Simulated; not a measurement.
Relaxed-ion elastic tensor of InSb (zinc blende, F-43m) in GPa (Voigt order), the unnamed program at the PBEsol level (PAW); density 5.67 g/cm³, 34.63 Å³ per atom.

|  | 1 | 2 | 3 | 4 | 5 | 6 |
|---|---|---|---|---|---|---|
| 1 | 61.1 | 33.5 | 33.5 | 0.0 | 0.0 | 0.0 |
| 2 | 33.5 | 61.1 | 33.5 | 0.0 | 0.0 | 0.0 |
| 3 | 33.5 | 33.5 | 61.1 | 0.0 | 0.0 | 0.0 |
| 4 | 0.0 | 0.0 | 0.0 | 27.2 | 0.0 | 0.0 |
| 5 | 0.0 | 0.0 | 0.0 | 0.0 | 27.2 | 0.0 |
| 6 | 0.0 | 0.0 | 0.0 | 0.0 | 0.0 | 27.2 |

Problem. Is the crystal mechanically stable?

Solution. Yes: the smallest eigenvalue of C is 27.2 GPa.

Problem. Work out the Voigt, Reuss and Hill averages.

Solution. K_V = 42.7, K_R = 42.7, K_H = 42.7; G_V = 21.9, G_R = 19.6, G_H = 20.7 GPa.

Problem. Give Young's modulus, Poisson's ratio, Pugh's ratio and the universal anisotropy index.

Solution. E = 9KG/(3K + G) = 53.5 GPa; ν = 0.29; K/G = 2.06 (ductile by the Pugh limit of 1.75); A_U = 5G_V/G_R + K_V/K_R − 6 = 0.57.

Problem. Estimate the sound speeds and the Debye temperature.

Solution. v_l = √((K + 4G/3)/ρ) = 3520 m/s, v_t = √(G/ρ) = 1910 m/s, mean 2130 m/s; Θ = (h/k)(3n/4πV)^(1/3) v_m = 195 K.

Problem. Give the Zener ratio and Young's modulus along [100], [110] and [111].

Solution. A = 2C44/(C11 − C12) = 1.97; 1/E = S11 − 2(S11 − S12 − S44/2)Γ with Γ = 0, 1/4, 1/3 gives 37.4, 56.1, 67.4 GPa.

Problem. Solve the Christoffel equation for the three sound speeds along [100], [110], [111].

Solution. Eigenvalues of C_ijkl n_j n_l equal ρv². In km/s, slowest first: [100] 2.19, 2.19, 3.28; [110] 1.56, 2.19, 3.63; [111] 1.80, 1.80, 3.73.

The PBEsol relaxation kept the symmetry of its start. The measured gap is 0.26 eV (E0, Γ; static lattice; as given in arXiv:2302.06325), which this level misses. As this level gives no gap, shear constants depend on the k-mesh and smearing (Fermi–Dirac, 0.1 eV here). Scalar-relativistic: spin–orbit coupling is off unless named, which matters more the heavier the elements.

Potentials: the earlier of the program's two PAW sets. The files were generated under PBE; for other functionals the program regenerates the frozen cores, and for LDA and PBEsol the local potential too.
